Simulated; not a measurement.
We consider chalcopyrite AgGaS2, described by PBE-D3(BJ) (PAW).

Settings: plane-wave cutoff 520 eV, 8×8×8 k mesh, Fermi–Dirac smearing 0.01 eV, no spin polarisation, scalar-relativistic PAW data made under PBE.

The cell is scaled about its equilibrium volume:

Shape and atoms are relaxed at each volume.

```
V (Å³/atom)  P (GPa)  direct gap at Γ (eV)   c (Å)  a (Å)
-----------  -------  --------------------  ------  -----
20.417          3.05                 1.174  10.223  5.653
20.843          1.44                 1.104  10.336  5.680
21.268          0.00                 1.040  10.431  5.712
21.693         -1.28                 0.979  10.522  5.743
22.119         -2.42                 0.922  10.608  5.776
```

A straight line through the gaps at Γ against ln V gives a volume deformation potential dE_g(Γ)/d ln V of -3.1 eV: the gap at Γ widens under compression.

Measured, for comparison: band gap 2.73 eV (temperature not stated, no zero-point or thermal correction, direct or pseudo-direct at Γ; as tabulated in Ghosh et al. (2024), arXiv:2401.16805).

Note: the bulk modulus comes from volumes at which shape and atoms were relaxed.

Spin–orbit coupling is not included.

The program is an electronic-structure code.
